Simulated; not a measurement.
# NH₃ (singlet): trial inputs and their diagnosis at distance N1–H4 = 1.264 Å

2 inputs are run for NH₃ (singlet) as typed; the log has to tell whether the result can be used and what must change.

Method: the settings change from run to run; program: unnamed code, Gaussian basis.

15 further runs of the same task are left out: 2 for a known fault of the program, 10 that didn't finish, 3 set aside as unsound or not needed.

## Step 1: The geometry

The geometry derives from a PBE0/def2-TZVP stationary point (not a proven minimum). One bond is set to the value named and the two fragments are kept rigid.

4 atoms, charge 0, spin multiplicity 1.

Atoms are counted from 1 here; the program's logs count them from 0.

Bond lengths: N1–H2 1.012 Å, N1–H3 1.012 Å, N1–H4 1.264 Å. Angles: H2–N1–H3 107.1°, H2–N1–H4 107.1°, H3–N1–H4 107.1°.

## Step 2: Attempt 1

File in.yaml:

```yaml
crystal:
  periodic: [false, false, false]
  atoms:
    - {symbol: N, position_ang: [0.007126, 0.011988, -0.072179]}
    - {symbol: H, position_ang: [0.945313, 0.025012, 0.308233]}
    - {symbol: H, position_ang: [-0.475820, 0.820269, 0.300005]}
    - {symbol: H, position_ang: [-0.568520, -1.011866, 0.394780]}
basis:
  gaussian: {orbitals: 6-31G, point_charges: [{charge: 0.50, position_ang: [5.498, -0.409, 0.426]}]}
correlation: {active_space: {window: {electrons: 3, orbitals: 2}}}
```

On the command line:

```
$ dft run in.yaml --threads 1 --pin off --events-out ev --progress --plain --max-ram 2393MiB
```

Standard output:

```text
Functional definition: HF
  name "HF"
  cite "Fock, Z. Phys. 61, 126 (1930) doi:10.1007/BF01340294"
  parent pbe
  exchange = exact_x
  correlation = 0
228 factors; integrals over basis functions are off by at most 3.0e-4 eV
mean field evaluation 1: about -1525.8203 eV, gradient 2.4e1 eV
mean field evaluation 2: about -1525.8177 eV, gradient 2.4e1 eV
mean field evaluation 4: about -1527.2056 eV, gradient 1.3e0 eV
mean field evaluation 8: about -1527.2147 eV, gradient 1.1e-3 eV
mean field -1527.21467334 eV, -56.1241040619 hartree, gradient 4.6e-6 eV, S^2 0.000000; 0 other end points of the search recorded, 0 dependent functions left out
reference -1527.21467334 eV, -56.1241040619 hartree; 5, 5 occupied and 10, 10 virtual orbitals, 228 factors
Error: 3 electrons in 2 orbitals form no window around the highest filled level of the reference
```

Run time: 0.06 s. Hardware: 1 thread of Arm Neoverse V2, shared host.

**Diagnosis.** The run stopped with an error. The active window can't be built from these electrons and orbitals. Cure: choose counts that fit the spin, the electrons and the basis.

## Step 3: Attempt 2

File in.yaml:

```yaml
crystal:
  periodic: [false, false, false]
  atoms:
    - {symbol: N, position_ang: [0.007126, 0.011988, -0.072179]}
    - {symbol: H, position_ang: [0.945313, 0.025012, 0.308233]}
    - {symbol: H, position_ang: [-0.475820, 0.820269, 0.300005]}
    - {symbol: H, position_ang: [-0.568520, -1.011866, 0.394780]}
basis:
  gaussian: {orbitals: def2-TZVP}
correlation: {method: fic_mrcisd_q, electrons: outside_noble_gas, active_space: {window: {electrons: 2, orbitals: 2}, states: [{multiplicity: 1, irrep: 12, weights: [1]}]}}
accuracy: high
```

Same command.

Standard output:

```text
Functional definition: HF
  name "HF"
  cite "Fock, Z. Phys. 61, 126 (1930) doi:10.1007/BF01340294"
  parent pbe
  exchange = exact_x
  correlation = 0
the irreps are read with x along [-0.004, 0.002, 1.000], y along [0.488, 0.873, -0.000] and z along [-0.873, 0.488, -0.005] of the geometry given
839 factors; integrals over basis functions are off by at most 3.4e-9 eV
mean field evaluation 1: about -1526.9348 eV, gradient 2.9e1 eV
mean field evaluation 2: about -1526.9334 eV, gradient 2.9e1 eV
mean field evaluation 4: about -1528.7328 eV, gradient 1.7e0 eV
mean field evaluation 8: about -1528.7483 eV, gradient 1.2e-4 eV
mean field -1528.74827465 eV, -56.1804628707 hartree, gradient 2.2e-8 eV, S^2 0.000000; 0 other end points of the search recorded, 0 dependent functions left out
reference -1528.74827465 eV, -56.1804628707 hartree; 5, 5 occupied and 44, 44 virtual orbitals, 839 factors
Error: the irrep 12 is not accepted for these orbitals, which take A', A'', or 1 to 2
```

Wall time 0.27 s (1 thread of Arm Neoverse V2, shared host).

What is wrong: The run stopped with an error. The symmetry label isn't in the molecule's group. Fix: name an irrep that the log lists.

## Step 4: Summary

```csv
attempt,level,ended,cause,time
1,"CASSCF(3,2)/6-31G",stopped by an error,the active window can't be built from these electrons and orbitals,0.06 s
2,"MRCISD+Q(2,2)/def2-TZVP",stopped by an error,the symmetry label isn't in the molecule's group,0.27 s
```

2 stopped by an error.
